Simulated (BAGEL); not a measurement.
# C5H9N (pivalonitrile) at HF/6-31G(d) (density fitting with cc-pvqz-jkfit, spherical functions)

Aim: the vertical singlet–triplet gap of C5H9N (pivalonitrile) at HF/6-31G* (density fitting with cc-pvqz-jkfit, spherical functions), from 2 runs. 

Program for the calculation: BAGEL 1.2.2.

2 further runs of the same task are left out: 1 that didn't finish, 1 set aside as unsound or not needed.

**What was measured.**

From NIST CCCBDB, for the gas: dipole moment 3.95 D.

How close the calculation comes is told below.

**1. The molecule**

The species is C5H9N (15 atoms), meant as a singlet with charge 0. As SMILES, `CC(C)(C)C#N`. The coordinates come from a PBE0-D4/def2-TZVP relaxation.

Bond lengths: C1–C2 1.531 Å, C2–C3 1.531 Å, C2–C4 1.531 Å, C2–C5 1.466 Å, C5–N6 1.150 Å, C1–H7 1.093 Å, C1–H8 1.091 Å, C1–H9 1.091 Å, C3–H10 1.091 Å, C3–H11 1.093 Å, C3–H12 1.091 Å, C4–H13 1.091 Å, C4–H14 1.093 Å, C4–H15 1.091 Å. Some angles: C1–C2–C3 110.4°, C1–C2–C4 110.4°, C1–C2–C5 108.6°, C3–C2–C4 110.4°, C3–C2–C5 108.6°, C4–C2–C5 108.6°, C2–C5–N6 180.0°, C2–C1–H7 109.3°, C2–C1–H8 111.1°, C2–C1–H9 111.1°.

**2. The energy at HF/6-31G(d) (density fitting with cc-pvqz-jkfit, spherical functions)**

hf.json

```json
{ "bagel": [

{
  "title": "molecule",
  "basis": "6-31gs.json",
  "df_basis": "cc-pvqz-jkfit",
  "angstrom": true,
  "geometry": [
    { "atom": "C", "xyz": [   -0.570320,   -0.557460,    1.247450 ] },
    { "atom": "C", "xyz": [   -0.057950,    0.186120,    0.011010 ] },
    { "atom": "C", "xyz": [    1.472110,    0.153660,   -0.034410 ] },
    { "atom": "C", "xyz": [   -0.641880,   -0.431590,   -1.262420 ] },
    { "atom": "C", "xyz": [   -0.492870,    1.583980,    0.093630 ] },
    { "atom": "N", "xyz": [   -0.833980,    2.680430,    0.158520 ] },
    { "atom": "H", "xyz": [   -0.252250,   -1.601440,    1.197460 ] },
    { "atom": "H", "xyz": [   -1.659980,   -0.529960,    1.298830 ] },
    { "atom": "H", "xyz": [   -0.171850,   -0.117930,    2.163310 ] },
    { "atom": "H", "xyz": [    1.850770,    0.692510,   -0.904480 ] },
    { "atom": "H", "xyz": [    1.808650,   -0.883880,   -0.096200 ] },
    { "atom": "H", "xyz": [    1.901360,    0.603760,    0.862200 ] },
    { "atom": "H", "xyz": [   -0.295270,    0.098740,   -2.150890 ] },
    { "atom": "H", "xyz": [   -0.323950,   -1.474260,   -1.335440 ] },
    { "atom": "H", "xyz": [   -1.732620,   -0.402690,   -1.248560 ] }
  ]
},
{
  "title": "hf"
},
{
  "title": "print",
  "file": "orbitals.molden",
  "orbitals": true
}

]}
```

The basis set 6-31G* is read from a file made from the Basis Set Exchange's data (not shown).

On the command line:

```console
$ BAGEL_NUM_THREADS=1 BAGEL hf.json > hf.out
```

Standard output:

```text
* using 1 threads per process

  ===============================================================
  ===============================================================

  *** Geometry ***

  { "atom" : "C", "xyz" : [     -1.077749,     -1.053447,      2.357339 ] },
  { "atom" : "C", "xyz" : [     -0.109510,      0.351716,      0.020806 ] },
  { "atom" : "C", "xyz" : [      2.781885,      0.290375,     -0.065025 ] },
  { "atom" : "C", "xyz" : [     -1.212977,     -0.815587,     -2.385628 ] },
  { "atom" : "C", "xyz" : [     -0.931389,      2.993288,      0.176935 ] },
  { "atom" : "N", "xyz" : [     -1.575994,      5.065279,      0.299559 ] },
  { "atom" : "H", "xyz" : [     -0.476683,     -3.026283,      2.262871 ] },
  { "atom" : "H", "xyz" : [     -3.136908,     -1.001479,      2.454433 ] },
  { "atom" : "H", "xyz" : [     -0.324749,     -0.222855,      4.088063 ] },
  { "atom" : "H", "xyz" : [      3.497448,      1.308654,     -1.709219 ] },
  { "atom" : "H", "xyz" : [      3.417853,     -1.670291,     -0.181792 ] },
  { "atom" : "H", "xyz" : [      3.593050,      1.140941,      1.629322 ] },
  { "atom" : "H", "xyz" : [     -0.557979,      0.186592,     -4.064593 ] },
  { "atom" : "H", "xyz" : [     -0.612177,     -2.785948,     -2.523616 ] },
  { "atom" : "H", "xyz" : [     -3.274177,     -0.760974,     -2.359436 ] },

  Number of auxiliary basis functions:     1095

  Since a DF basis is specified, we compute 2- and 3-index integrals:
    o Being stored without compression. Storage requirement is 0.091 GB

  Number of basis functions:      102
  Number of electrons      :       46

    * METHOD: MOLECULE                             4.80

  *** RHF ***

  === Nuclear Repulsion ===
   228.2176710565

      * DIIS with orbital gradients will be used.

  === RHF iteration (6-31gs.json) ===
      0       -248.78244657          0.01701046           1.03
      1       -248.93237666          0.01266685           1.02
      2       -249.02487214          0.00250816           1.01
      3       -249.02994999          0.00072992           1.05
      4       -249.03040513          0.00012600           1.01
      5       -249.03042423          0.00005212           1.01
      6       -249.03042692          0.00001843           1.00
      7       -249.03042733          0.00000305           1.01
      8       -249.03042734          0.00000152           1.00
      9       -249.03042734          0.00000047           1.06
     10       -249.03042734          0.00000012           0.69
     11       -249.03042734          0.00000002           0.77
     12       -249.03042734          0.00000001           0.88
    * SCF iteration converged.

    * Permanent dipole moment:
           (   -0.489355,     1.572840,     0.093032) a.u.

    * METHOD: HF                                  14.52

    * METHOD: PRINT                                0.10

  ===============================================================
```

Wall time 20 s (1 thread of AMD EPYC, shared host); peak memory 0.3 GiB.

**3. The triplet, same level**

job.json

```json
{ "bagel": [

{
  "title": "molecule",
  "basis": "6-31gs.json",
  "df_basis": "cc-pvqz-jkfit",
  "angstrom": true,
  "geometry": [
    { "atom": "C", "xyz": [   -0.570320,   -0.557460,    1.247450 ] },
    { "atom": "C", "xyz": [   -0.057950,    0.186120,    0.011010 ] },
    { "atom": "C", "xyz": [    1.472110,    0.153660,   -0.034410 ] },
    { "atom": "C", "xyz": [   -0.641880,   -0.431590,   -1.262420 ] },
    { "atom": "C", "xyz": [   -0.492870,    1.583980,    0.093630 ] },
    { "atom": "N", "xyz": [   -0.833980,    2.680430,    0.158520 ] },
    { "atom": "H", "xyz": [   -0.252250,   -1.601440,    1.197460 ] },
    { "atom": "H", "xyz": [   -1.659980,   -0.529960,    1.298830 ] },
    { "atom": "H", "xyz": [   -0.171850,   -0.117930,    2.163310 ] },
    { "atom": "H", "xyz": [    1.850770,    0.692510,   -0.904480 ] },
    { "atom": "H", "xyz": [    1.808650,   -0.883880,   -0.096200 ] },
    { "atom": "H", "xyz": [    1.901360,    0.603760,    0.862200 ] },
    { "atom": "H", "xyz": [   -0.295270,    0.098740,   -2.150890 ] },
    { "atom": "H", "xyz": [   -0.323950,   -1.474260,   -1.335440 ] },
    { "atom": "H", "xyz": [   -1.732620,   -0.402690,   -1.248560 ] }
  ]
},
{
  "title": "uhf",
  "nopen": 2
},
{
  "title": "print",
  "file": "orbitals.molden",
  "orbitals": true
}

]}
```

The basis set 6-31G* is read from a file made from the Basis Set Exchange's data (not shown).

On the command line:

```console
$ BAGEL_NUM_THREADS=1 BAGEL job.json > job.out
```

Standard output:

```text
* using 1 threads per process

  ===============================================================
  ===============================================================

  *** Geometry ***

  { "atom" : "C", "xyz" : [     -1.077749,     -1.053447,      2.357339 ] },
  { "atom" : "C", "xyz" : [     -0.109510,      0.351716,      0.020806 ] },
  { "atom" : "C", "xyz" : [      2.781885,      0.290375,     -0.065025 ] },
  { "atom" : "C", "xyz" : [     -1.212977,     -0.815587,     -2.385628 ] },
  { "atom" : "C", "xyz" : [     -0.931389,      2.993288,      0.176935 ] },
  { "atom" : "N", "xyz" : [     -1.575994,      5.065279,      0.299559 ] },
[... 7 lines of this table left out ...]
  { "atom" : "H", "xyz" : [     -0.612177,     -2.785948,     -2.523616 ] },
  { "atom" : "H", "xyz" : [     -3.274177,     -0.760974,     -2.359436 ] },

  Number of auxiliary basis functions:     1095

  Since a DF basis is specified, we compute 2- and 3-index integrals:
    o Being stored without compression. Storage requirement is 0.091 GB

  Number of basis functions:      102
  Number of electrons      :       46

    * METHOD: MOLECULE                             4.66

  *** Open-shell HF ***

  === Nuclear Repulsion ===
   228.2176710565

      * DIIS with orbital gradients will be used.

  === UHF iteration (6-31gs.json) ===
      0       -248.29621571          0.03596429           1.50
      1       -248.47584488          0.03641405           1.18
      2       -248.59766725          0.02939809           1.29
      3       -248.79348429          0.00460216           1.40
      4       -248.81132948          0.00201277           1.37
      5       -248.81584781          0.00079701           1.71
[... 72 lines of this table left out ...]
     78       -248.81653428          0.00000002           1.97
     79       -248.81653428          0.00000001           2.01
    * SCF iteration converged.

    * S^2 (UHF) is 2.0177

    * Permanent dipole moment:
           (   -0.361807,     1.219881,     0.041512) a.u.

    * METHOD: UHF                                131.37

    * METHOD: PRINT                                0.08

  ===============================================================
```

It took 2.3 min on 1 thread of AMD EPYC, shared host; peak memory 0.3 GiB.

**4. Outcome**

At HF/6-31G* (density fitting with cc-pvqz-jkfit, spherical functions):

| quantity | value |
| --- | --- |
| singlet: total energy | -249.03043 Eh |
| singlet: dipole moment | 4.19 D |
| singlet: HOMO energy | -12.14 eV |
| singlet: LUMO energy | 5.43 eV |
| singlet: HOMO–LUMO gap | 17.57 eV |
| triplet: total energy | -248.81653 Eh |
| triplet: dipole moment | 3.24 D |
| triplet: ⟨S²⟩ | 2.018 |
| vertical energy of the triplet above the singlet | 5.820 eV |

At this shape the triplet lies 5.82 eV (134 kcal/mol) above the singlet. At HF/6-31G*: Experiment gives 3.95 D for the dipole moment (NIST CCCBDB), so the computed value is 0.24 D (6 %) too high.
